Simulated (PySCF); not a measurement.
**HCN (hydrogen cyanide): PBE0/cc-pVTZ**

Aim: the vertical singlet–triplet gap of HCN (hydrogen cyanide) at PBE0/cc-pVTZ, from 2 runs. The job is set up through a Python script.

The calculation is run with PySCF 2.14.0.

3 further runs of the same task are left out: 3 set aside as unsound or not needed.

**What was measured.**

NIST CCCBDB quotes, for the gas: dipole moment 2.98 D.

How close the calculation comes is told below.

**1. The system as given**

The species is HCN (3 atoms), meant as a singlet with charge 0. As SMILES, `C#N`. The shape is that of a PBE0-D4/def2-TZVP optimisation.

Bond lengths: C1–N2 1.146 Å, C1–H3 1.069 Å. Angles: N2–C1–H3 180.0°.

**2. A single-point energy at PBE0/cc-pVTZ**

Contents of start.xyz:

```xyz
3
CHN
C     -0.005600    -0.024400    -0.005600
N      0.252000     1.061000     0.255200
H     -0.246400    -1.036600    -0.249500
```

Contents of run.py:

```python
from pyscf import gto, dft

mol = gto.M(
    atom='start.xyz',
    charge=0,
    basis='cc-pvtz',
    verbose=3,
    max_memory=1860,
)

mf = dft.RKS(mol, xc='pbe0')
mf.conv_tol = 1e-10
mf.grids.level = 5
mf.kernel()
if not mf.converged:
    mf = mf.newton().run(mf.mo_coeff, mf.mo_occ)

e_final = mf.e_tot
print(f'total energy: {e_final:.8f} hartree')
```

Command:

```bash
OMP_NUM_THREADS=1 python run.py
```

Standard output:

```text
converged SCF energy = -93.3423110448566
total energy: -93.34231104 hartree
```

It took 5.1 s on 1 thread of Arm Neoverse V1, shared host; peak memory 0.34 GiB.

**3. The triplet at the same level**

Contents of run.py:

```python
from pyscf import gto, dft

mol = gto.M(
    atom='''
C       -0.005600      -0.024400      -0.005600
N        0.252000       1.061000       0.255200
H       -0.246400      -1.036600      -0.249500
''',
    spin=2,
    basis='cc-pvtz',
    verbose=4,
    max_memory=1860,
)

calc0 = dft.UKS(mol)
calc0.xc = 'pbe0'
calc0.grids.level = 5
calc0.conv_tol = 1e-10
calc0.kernel()
if not calc0.converged:
    calc0 = calc0.newton().run(calc0.mo_coeff, calc0.mo_occ)

energy = calc0.e_tot
print('Final energy', energy)
```

Command:

```bash
OMP_NUM_THREADS=1 python run.py
```

Standard output:

```text
PySCF version 2.14.0

[INPUT] num. atoms = 3
[INPUT] num. electrons = 14
[INPUT] charge = 0
[INPUT] spin (= nelec alpha-beta = 2S) = 2
[INPUT] symmetry False subgroup None
[INPUT] Mole.unit = angstrom
[INPUT] Symbol           X                Y                Z      unit          X                Y                Z       unit  Magmom
[INPUT]  1 C     -0.005600000000  -0.024400000000  -0.005600000000 AA   -0.010582466298  -0.046109317439  -0.010582466298 Bohr   0.0
[INPUT]  2 N      0.252000000000   1.061000000000   0.255200000000 AA    0.476210983390   2.004999418164   0.482258106989 Bohr   0.0
[INPUT]  3 H     -0.246400000000  -1.036600000000  -0.249500000000 AA   -0.465628517093  -1.958890100724  -0.471486668079 Bohr   0.0

nuclear repulsion = 24.0441685854016
number of shells = 24
number of NR pGTOs = 100
number of NR cGTOs = 74
basis = cc-pvtz
ecp = {}

******** <class 'pyscf.dft.uks.UKS'> ********
method = UKS
initial guess = minao
damping factor = 0
level_shift factor = 0
DIIS = <class 'pyscf.scf.diis.CDIIS'>
diis_start_cycle = 1
diis_space = 8
diis_damp = 0
SCF conv_tol = 1e-10
SCF conv_tol_grad = None
SCF max_cycles = 50
direct_scf = True
direct_scf_tol = 1e-13
number electrons alpha = 8  beta = 6
XC library pyscf.dft.libxc version 7.0.0
    S. Lehtola, C. Steigemann, M. J.T. Oliveira, and M. A.L. Marques.,  SoftwareX 7, 1–5 (2018)
XC functionals = pbe0
radial grids:
    Treutler-Ahlrichs [JCP 102, 346 (1995); DOI:10.1063/1.469408] (M4) radial grids

becke partition: Becke, JCP 88, 2547 (1988); DOI:10.1063/1.454033
pruning grids: <function nwchem_prune>
grids dens level: 5
symmetrized grids: False
atomic radii adjust function: <function treutler_atomic_radii_adjust>
small_rho_cutoff = 0
Set gradient conv threshold to 1e-05
tot grids = 108632
init E= -93.4405097279754

[... the frontier-level lines of each cycle are left out ...]



cycle= 1 E= -93.0854424321194  delta_E= 0.355  |g|= 0.151  |ddm|= 1.22


cycle= 2 E= -93.0882810100482  delta_E= -0.00284  |g|= 0.153  |ddm|= 0.216


cycle= 3 E= -93.0983968851033  delta_E= -0.0101  |g|= 0.0411  |ddm|= 0.11


cycle= 4 E= -93.0991572449343  delta_E= -0.00076  |g|= 0.00442  |ddm|= 0.0284


cycle= 5 E= -93.0991784497276  delta_E= -2.12e-05  |g|= 0.00105  |ddm|= 0.00805


cycle= 6 E= -93.0991819040914  delta_E= -3.45e-06  |g|= 0.000396  |ddm|= 0.00418


cycle= 7 E= -93.0991824821439  delta_E= -5.78e-07  |g|= 0.000222  |ddm|= 0.00176


cycle= 8 E= -93.0991826263768  delta_E= -1.44e-07  |g|= 7.43e-05  |ddm|= 0.000915


cycle= 9 E= -93.0991826575866  delta_E= -3.12e-08  |g|= 1.33e-05  |ddm|= 0.00061


cycle= 10 E= -93.0991826581145  delta_E= -5.28e-10  |g|= 3.17e-06  |ddm|= 7.22e-05


cycle= 11 E= -93.0991826581457  delta_E= -3.12e-11  |g|= 2e-06  |ddm|= 8.99e-06


Extra cycle  E= -93.0991826581586  delta_E= -1.29e-11  |g|= 1.38e-06  |ddm|= 4.77e-06
converged SCF energy = -93.0991826581586  <S^2> = 2.0071228  2S+1 = 3.0047448
Final energy -93.09918265815864
```

Run time: 10 s. Hardware: 1 thread of Arm Neoverse V1, shared host; peak memory 0.35 GiB.

**4. Results**

At PBE0/cc-pVTZ:

| quantity | value |
| --- | --- |
| singlet: total energy | -93.34231 Eh |
| singlet: dipole moment | 2.99 D |
| singlet: HOMO energy | -10.40 eV |
| singlet: LUMO energy | 0.43 eV |
| singlet: HOMO–LUMO gap | 10.83 eV |
| triplet: total energy | -93.09918 Eh |
| triplet: dipole moment | 2.28 D |
| triplet: HOMO energy (highest over α and β) | -3.83 eV |
| triplet: ⟨S²⟩ | 2.007 |
| vertical energy of the triplet above the singlet | 6.616 eV |

**Reading.** At this shape the triplet lies 6.62 eV (153 kcal/mol) above the singlet. At PBE0/cc-pVTZ: Experiment gives 2.98 D for the dipole moment (NIST CCCBDB), so the computed value is 0.01 D (0.4 %) too high. Mulliken charges (triplet) run from -0.14 on C1 to +0.16 on H3; they depend strongly on the basis.
